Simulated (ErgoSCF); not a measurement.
**One shape, several levels: SO (sulfur oxide)**

Wanted: a comparison of 6 runs (UHF/def2-SVP, UPBE0/STO-3G, UB3LYP/6-31G*, UPBE0/def2-SVP, UPBE0/6-31+G*, UB3LYP/6-311G**) of SO (sulfur oxide). 

The calculation is run with ErgoSCF 3.8.

**Experimental background.**

Sulphur monoxide is a diatomic radical with a X ³Σ⁻ ground state. The ground-state values below come from millimetre-wave to terahertz rotational spectroscopy of the gas at room temperature, the radical being made in a DC discharge [1]. Their uncertainties are one standard deviation.

The rotational constant B of the ground vibrational level is 21523.55568 ± 0.00026 MHz for ³²S¹⁶O, 21102.73094 ± 0.00043 MHz for ³⁴S¹⁶O, 20677.80826 ± 0.00076 MHz for ³²S¹⁷O and 19929.27860 ± 0.00042 MHz for ³²S¹⁸O [1]. Zero-point vibration places B for the main species roughly 0.4% below the equilibrium constant, a difference far larger than the experimental error.

The electron spin-spin constant λ, equal to half the zero-field splitting parameter D, is 158254.386 ± 0.008 MHz (about 5.3 cm⁻¹) in ³²S¹⁶O and 158236.11 ± 0.04 MHz in ³²S¹⁸O [1]. For ¹⁷O in ³²S¹⁷O, the hyperfine structure gives a Fermi contact constant b_F of −39.784 ± 0.017 MHz, a dipolar constant c of 95.359 ± 0.030 MHz and a quadrupole coupling eQq of −3.737 ± 0.078 MHz [1].

Excited states of ³²S¹⁶O were measured by Fourier-transform ultraviolet absorption in a microwave discharge seeded with SO₂ [2]. The term energies of single vibrational levels, counted from the minimum of the ground-state potential, are 39491.262 ± 0.027 cm⁻¹ for A ³Π (v=2), 44954.26 ± 0.16 cm⁻¹ for B ³Σ⁻ (v=5) and 45420.583 ± 0.079 cm⁻¹ for C ³Π (v=1) [2]. They are therefore neither equilibrium term energies nor transition energies from the lowest level. The rotational constants of the same levels are 0.56824 ± 0.00010, 0.4738 ± 0.0005 and 0.56302 ± 0.00024 cm⁻¹ respectively [2].

The spin-orbit constant is 155.416 ± 0.016 cm⁻¹ in A (v=2) and −181.858 ± 0.092 cm⁻¹ in C (v=1), while λ is 3.051 ± 0.012 cm⁻¹ in B (v=8) [2]. The constants given for the B and C levels are deperturbed: the effect of interactions between levels has been removed through a model [2].

Morse potentials give equilibrium bond lengths of 1.77526 ± 0.00005 Å for the B state, valid up to v=14, and 1.65708 ± 0.00006 Å for the C state, valid up to v=4 [2]. Both lengths depend on the assumed form of the curve.

A further absorption band has been tentatively assigned to a ¹Π upper state. Under that assumption the state has an equilibrium term energy of 55397 ± 5 cm⁻¹, a harmonic wavenumber of 1321 ± 5 cm⁻¹ and an equilibrium rotational constant of 0.766 ± 0.010 cm⁻¹ [2]. These three constants stand or fall with the assignment.

Sources

[1] "Rare isotopic species of sulphur monoxide: the rotational spectrum in the THz region" (2015, arXiv:1509.06566)
[2] "Ultraviolet photoabsorption in the $B\,{}^3{\Sigma}^- - X\,{}^3{\Sigma}^-$ and $C\,{}^3{\Pi} - X\,{}^3{\Sigma}^-$ band systems of SO sulphur isotopologues" (2023, arXiv:2301.05230)

The runs below aren't set against these values.

## 1. The molecule

The species is SO (2 atoms), meant as a triplet with charge 0. As SMILES, `O=S`. The bond length is the measured one.

Bond lengths: O1–S2 1.481 Å.

## 2. The energy at UHF/def2-SVP (run 1)

Contents of input.xyz:

```xyz
2

O      0.000000     0.000000     0.000000
S      0.000000     0.000000     1.481087
```

Contents of run.inp:

```
set_nthreads(1)
basis = "def2-SVP"
tmpdir = "."
scf.max_number_of_iterations = 120
charge = 0
spin_polarization = 2
scf.use_diagonalization = 1
scf.output_mulliken_pop = 1
molecule "input.xyz"
run "HF"
```

The basis set def2-SVP is read from a file made from the Basis Set Exchange's data (not shown).

Launch:

```bash
$ ergo run.inp
```

Standard output:

```text
[...]
INSC SCF_general constructor, number of basis functions: 32
[...]
INSC Energy   1 =       -261.72920164533
[...]
INDE E_LUMO =          0.05633205709
[...]
INSC Energy  20 =       -472.15450806705  ( diff     -0.000000000002160 )
[...]
RESC CONVERGED after  20 iterations.
RESC FINAL ENERGY:       -472.15450806705
RESC FINAL <S2> =          2.03559474822
[...]
INSC SCF: dipole_moment_x [atomic units] =       0.00000000
INSC SCF: dipole_moment_y [atomic units] =      -0.00000000
INSC SCF: dipole_moment_z [atomic units] =       0.80534117
[...]
```

Run time: 3.3 s. Hardware: 1 thread of Arm Neoverse V1, shared host; peak memory 0.26 GiB.

## 3. A single-point energy at UPBE0/STO-3G (run 2)

Contents of job.ego:

```
# single point, OS
set_nthreads("env")
molecule_inline
O    0.00000000   0.00000000   0.00000000
S    0.00000000   0.00000000   2.79884880
EOF
scf.output_mulliken_pop = 1
XC.sparse_mode = 0
scf.use_diagonalization = 1
XC.angint = 41
charge = 0
spin_polarization = 2
tmpdir = "."
scf.max_number_of_iterations = 120
basis = "STO-3G"
XC.radint = 1e-11
run "PBE0"
```

The basis set STO-3G is read from a file made from the Basis Set Exchange's data (not shown).

Launch:

```bash
$ ergo < job.ego
```

Standard output:

```text
[...]
INDF Weighted mixed functional:
[...]
INSC Energy   1 =       -451.55940561820
[...]
INDE E_LUMO =          0.06194023383
[...]
INSC Energy  21 =       -467.69129924863  ( diff     -0.000000000571163 )
[...]
RESC CONVERGED after  21 iterations.
RESC FINAL ENERGY:       -467.69129924863
RESC FINAL <S2> =          2.00092315129
[...]
INSC SCF: dipole_moment_x [atomic units] =       0.00000000
INSC SCF: dipole_moment_y [atomic units] =       0.00000000
INSC SCF: dipole_moment_z [atomic units] =       0.27574272
[...]
```

Wall time 2.2 s (1 thread of Arm Neoverse V1, shared host); peak memory 0.26 GiB.

Runs 3 to 5 aren't shown in full; the table further down has their settings and results.

## 4. The energy at UB3LYP/6-311G(d,p) (run 6)

Contents of job.ego:

```
set_nthreads("env")
molecule_inline Angstrom
O      0.000000     0.000000     0.000000
S      0.000000     0.000000     1.481087
EOF
XC.angint = 41
scf.use_diagonalization = 1
scf.max_number_of_iterations = 120
scf.output_mulliken_pop = 1
basis = "6-311G**"
charge = 0
XC.radint = 1e-11
tmpdir = "."
XC.sparse_mode = 0
spin_polarization = 2
run "B3LYP-G"
```

The basis set 6-311G** is read from a file made from the Basis Set Exchange's data (not shown).

Launch:

```bash
$ ergo job.ego
```

Standard output:

```text
[...]
INDF Weighted mixed functional:
[...]
INSC Energy   1 =       -286.90502085204
[...]
INDE E_LUMO =         -0.12615040913
[...]
INSC Energy  24 =       -473.39844676499  ( diff     -0.000000000003411 )
[...]
RESC CONVERGED after  24 iterations.
RESC FINAL ENERGY:       -473.39844676499
RESC FINAL <S2> =          2.00663653978
[...]
INSC SCF: dipole_moment_x [atomic units] =       0.00000000
INSC SCF: dipole_moment_y [atomic units] =       0.00000000
INSC SCF: dipole_moment_z [atomic units] =       0.65815524
[...]
```

Wall time 9 s (1 thread of Arm Neoverse V1, shared host); peak memory 0.26 GiB.

## 5. Overview of the runs

```tsv
run	level	integration grid	radint	angular grid order	energy (Eh)	dipole moment (D)	⟨S²⟩	wall time
1	UHF/def2-SVP	–	–	–	-472.154508	2.05	2.036	3.3 s
2	UPBE0/STO-3G	Turbo	1e-11	41	-467.691299	0.70	2.001	2.2 s
3	UB3LYP/6-31G* (spherical functions)	Turbo	1e-11	41	-473.346886	1.49	2.006	10 s
4	UPBE0/def2-SVP	Turbo	1e-11	41	-472.950235	1.64	2.007	6 s
5	UPBE0/6-31+G* (spherical functions)	Turbo	1e-11	41	-473.121614	1.72	2.008	9.3 s
6	UB3LYP/6-311G**	Turbo	1e-11	41	-473.398447	1.67	2.007	9 s
```

## 6. Results

| quantity | value |
| --- | --- |
| run 6: total energy | -473.39845 Eh |
| run 6: dipole moment | 1.67 D |
| run 6: ⟨S²⟩ | 2.007 |

The dipole moment runs from 0.70 D (UPBE0/STO-3G) to 2.05 D (UHF/def2-SVP). The two ends differ in method and basis. Totals of different functionals can't be ranked against each other. In run 2 the basis is minimal, so dipoles, gaps and forces are rough. All runs together took 40 s, the longest 10 s.
